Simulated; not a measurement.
## Computed properties of Pt

Pt (fcc (Cu type), Fm-3m), a = 3.894 Å, b = 3.894 Å, c = 3.894 Å, α = 90.00°, β = 90.00°, γ = 90.00°; the cell used has 1 atom.

Space group Fm-3m (No. 225), fcc (Cu type); conventional cell a = 3.894 Å, b = 3.894 Å, c = 3.894 Å, α = 90.00°, β = 90.00°, γ = 90.00°.

Method: plane-wave PAW LDA. The cell and atoms are relaxed at this level. Other levels are named where they apply.

Cell and energy:

```yaml
volume_per_atom: 14.76 Å³
density: 21.95 g/cm³
```

Electronic structure:

```yaml
electronic_character: metallic (no gap)
Density of states at the Fermi level: 2.0 states/eV per atom (mean over ±0.08 eV)
```

Mechanics:

```yaml
Bulk modulus (Birch–Murnaghan fit): 307 GPa
Pressure derivative B′: 5.3
Elastic constants (relaxed ions, GPa): C11 = 384, C12 = 270, C44 = 91.6
mechanical_stability: stable (all eigenvalues of C positive)
hill_bulk_and_shear_moduli: 308 and 75.7 GPa
Young's modulus: 210 GPa
Poisson's ratio: 0.39
debye_temperature_from_the_elastic_constants: 255 K
```

Measured values beside these (the calculation is for a static lattice, so differences also hold thermal and zero-point effects unless the basis says static lattice):

| quantity | measured | LDA | basis and source |
|---|---|---|---|
| a (Å) | 3.913 | 3.894 | static lattice; 0 K; static lattice: zero-point anharmonic expansion removed; as given in Daniel Mejia-Rodriguez, S. B. Trickey, Physical review. B. (2018), arXiv:1807.09216 |
| B₀ (GPa) | 289 | 307 | static lattice; 0 K; corrected for temperature and zero-point phonon effects; as given in H. Levämäki, M. P. J. Punkkinen, K. Kokko et al., Physical Review B (2014), arXiv:1402.3671 |
| C11 (GPa) | 358 | 384 | 0 K or low temperature; 0 K; low-temperature values given for 0 K; zero-point effects included; as given in Changle Li, Song Lu, Levente Vitos, Scripta Materialia (2021), arXiv:2102.01972 |
| C12 (GPa) | 254 | 270 | 0 K or low temperature; 0 K; low-temperature values given for 0 K; zero-point effects included; as given in Changle Li, Song Lu, Levente Vitos, Scripta Materialia (2021), arXiv:2102.01972 |
| C44 (GPa) | 77.4 | 91.6 | 0 K or low temperature; 0 K; low-temperature values given for 0 K; zero-point effects included; as given in Changle Li, Song Lu, Levente Vitos, Scripta Materialia (2021), arXiv:2102.01972 |

The cell was relaxed with LDA under the symmetry of its start. The run is not spin-polarised. As this level gives no gap, shear constants depend on the k-mesh and smearing (Fermi–Dirac, 0.1 eV here). On the denser mesh and wider smearing of the elastic run this cell carries a stress of 0.4 GPa. Scalar-relativistic: spin–orbit coupling is off unless named, which matters more the heavier the elements.

Potentials: the earlier of the program's two PAW sets. The files were generated under PBE; for other functionals the program regenerates the frozen cores, and for LDA and PBEsol the local potential too.
